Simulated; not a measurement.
hcp Ru, treated with LDA (plane waves, PAW).

Numerical settings: plane-wave cutoff 520 eV, 30×30×16 k mesh (along the axes of the cell as run), Fermi–Dirac smearing 0.061 eV (set by the program), no spin polarisation, scalar-relativistic PAW data made under PBE.

Cell (measured lattice):

```
Ru
1.0
    2.70580     0.00000     0.00000
   -1.35290     2.34329     0.00000
    0.00000     0.00000     4.28160
Ru
2
Direct
  0.66667   0.33333   0.75000
  0.33333   0.66667   0.25000
```

Estimate the polycrystal shear modulus (Hill average), elastic constant C33, elastic constant C44, elastic constant C11, elastic constant C12, elastic constant C13 and elastic constant C66 that the calculation returns.


* **polycrystal shear modulus (Hill average)**: 201 GPa
* **elastic constant C33**: 633 GPa
* **elastic constant C44**: 191 GPa
* **elastic constant C11**: 570 GPa
* **elastic constant C12**: 174 GPa
* **elastic constant C13**: 160 GPa
* **elastic constant C66**: 198 GPa

Measured, for comparison: elastic constant C33 624 GPa, elastic constant C44 181 GPa, elastic constant C11 563 GPa, elastic constant C12 188 GPa, elastic constant C13 168 GPa (temperature not stated, no zero-point or thermal correction; as tabulated in Mehl and Papaconstantopoulos (1996), arXiv:mtrl-th/9602003). Computed (rounded) less measured: elastic constant C33 +1 %, elastic constant C44 +6 %, elastic constant C11 +1 %, elastic constant C12 -7 %, elastic constant C13 -5 %.

Note: the cell is held at the measured lattice, which is larger than LDA's own, so it is under a tension of about 12 GPa in the plane and 14 GPa along c. Such stretching as a rule softens a metal, so the close agreement with measurement doesn't show how LDA does at its own lattice.

Elastic constants are with the ions relaxed.

It cost about 27 core-minutes (a rough figure) of CPU time.

The program is a quantum-chemistry and plane-wave code.
